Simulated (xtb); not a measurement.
# NO2 (nitrogen dioxide): GFN2-xTB

We compute an optimisation with harmonic vibrations of NO2 (nitrogen dioxide). 

The results are computed with xtb 6.7.1.

4 further runs of the same task are left out: 4 set aside as unsound or not needed.

**Experimental background.**

From NIST CCCBDB, for the gas: dipole moment 0.32 D; mean polarisability 19.64 bohr³.

How close the calculation comes is told below.

## 1. The system as given

NO2: 3 atoms, total charge 0, spin state doublet. As SMILES, `[O]N=O`. The coordinates come from a PBE0-D4/def2-TZVP relaxation. The run starts from this shape.

Bond lengths: O1–N2 1.183 Å, N2–O3 1.183 Å. Angles: O1–N2–O3 134.8°.

## 2. An optimisation with harmonic vibrations at GFN2-xTB

Input file .CHRG:

```
0
```

Input file .UHF:

```
1
```

Input file struc.xyz:

```xyz
3

O      0.20976000    -1.08219000     0.00062000
N     -0.26547000    -0.00911000    -0.14589000
O      0.05569000     1.09130000     0.14527000
```

The run is started by

```sh
$ xtb struc.xyz --ohess vtight > run.log 2> xtb.err
```

What it wrote:

```text
* xtb version 6.7.1
[...]
          :  # basis functions                  12          :
[...]
          :  # electrons                        17          :
[...]
          :  Hamiltonian                  GFN2-xTB          :
[...]
          :  net charge                          0          :
          :  unpaired electrons                  1          :
[...]
   *** convergence criteria satisfied after 8 iterations ***
[...]
   *** GEOMETRY OPTIMIZATION CONVERGED AFTER 6 ITERATIONS ***
[...]
   *** convergence criteria satisfied after 3 iterations ***
[...]
         ::                     SUMMARY                     ::
         :::::::::::::::::::::::::::::::::::::::::::::::::::::
         :: total energy             -10.906101738532 Eh    ::
         :: gradient norm              0.000003620600 Eh/a0 ::
         :: HOMO-LUMO gap              1.311419928156 eV    ::
         ::.................................................::
         :: SCC energy               -10.953016586447 Eh    ::
         :: -> isotropic ES            0.022273737597 Eh    ::
         :: -> anisotropic ES          0.007151760042 Eh    ::
         :: -> anisotropic XC         -0.001127230562 Eh    ::
         :: -> dispersion             -0.000650700951 Eh    ::
         :: repulsion energy           0.046914847914 Eh    ::
         :: add. restraining           0.000000000000 Eh    ::
         :: total charge              -0.000000000000 e     ::
         :::::::::::::::::::::::::::::::::::::::::::::::::::::
[...]
         9        1.0000           -0.3787296             -10.3058 (HOMO)
        10                         -0.3305358              -8.9943 (LUMO)
[...]
     #   Z          covCN         q      C6AA      α(0)
     1   8 O        0.923    -0.232    18.575     5.780
     2   7 N        1.846     0.465    14.891     5.719
     3   8 O        0.923    -0.232    18.575     5.780
[...]
     #   Z sym  total        # sym  WBO       # sym  WBO       # sym  WBO
 ---------------------------------------------------------------------------
     1   8 O    2.191 --     2 N    1.738     3 O    0.454
     2   7 N    3.475 --     3 O    1.738     1 O    1.738
     3   8 O    2.191 --     2 N    1.738     1 O    0.454
 ---------------------------------------------------------------------------
[...]
molecular dipole:
                 x           y           z       tot (Debye)
 q only:       -0.326      -0.011      -0.179
   full:       -0.278      -0.010      -0.153       0.807
molecular quadrupole (traceless):
[...]
 projected vibrational frequencies (cm⁻¹)
eigval :       -0.00    -0.00    -0.00     0.00     0.00     0.00
eigval :      651.25  1428.26  1930.52
 reduced masses (amu)
   1: 14.89   2: 14.88   3: 15.92   4: 15.37   5: 15.70   6: 15.98   7: 15.10   8: 15.51
   9: 14.67
 IR intensities (km·mol⁻¹)
   1:  7.38   2:  4.07   3:  0.80   4:  0.90   5:  1.23   6:  1.97   7: 28.79   8:  0.31
   9:612.73
[...]
         ::                  THERMODYNAMIC                  ::
         :::::::::::::::::::::::::::::::::::::::::::::::::::::
         :: total free energy         -10.919592959374 Eh   ::
         ::.................................................::
         :: total energy              -10.906101738532 Eh   ::
         :: zero point energy           0.009135533175 Eh   ::
         :: G(RRHO) w/o ZPVE           -0.022626754017 Eh   ::
         :: G(RRHO) contrib.           -0.013491220841 Eh   ::
         :::::::::::::::::::::::::::::::::::::::::::::::::::::
[...]
          | TOTAL ENERGY              -10.906101738532 Eh   |
          | TOTAL ENTHALPY            -10.893048088427 Eh   |
          | TOTAL FREE ENERGY         -10.919592959374 Eh   |
          | GRADIENT NORM               0.000003662526 Eh/α |
[...]
```

Standard error:

```text
normal termination of xtb
```

Wall time 0.08 s (1 thread of AMD EPYC 7R43 (Zen 3), shared host).

## 3. Results

Level: GFN2-xTB.

```
                      quantity         value
       total energy at the end  -10.90610 Eh
                 dipole moment        0.81 D
   HOMO energy (partly filled)     -10.31 eV
                   LUMO energy      -8.99 eV
             dispersion energy  -1.71 kJ/mol
mean polarisability (D4 model)    17.3 bohr³
    lowest harmonic wavenumber      651 cm⁻¹
   highest harmonic wavenumber     1931 cm⁻¹
             zero-point energy   24.0 kJ/mol
```

In words: At the final geometry: Bond lengths: O1–N2 1.181 Å, N2–O3 1.181 Å. Angles: O1–N2–O3 137.9°. All 3 modes are real, so the shape is a minimum at this level. The measured dipole moment is 0.32 D (NIST CCCBDB); the computed value is 0.49 D (152 %) too high. The measured mean polarisability is 19.6 bohr³ (NIST CCCBDB); the computed value is 2.4 bohr³ (12 %) too low.
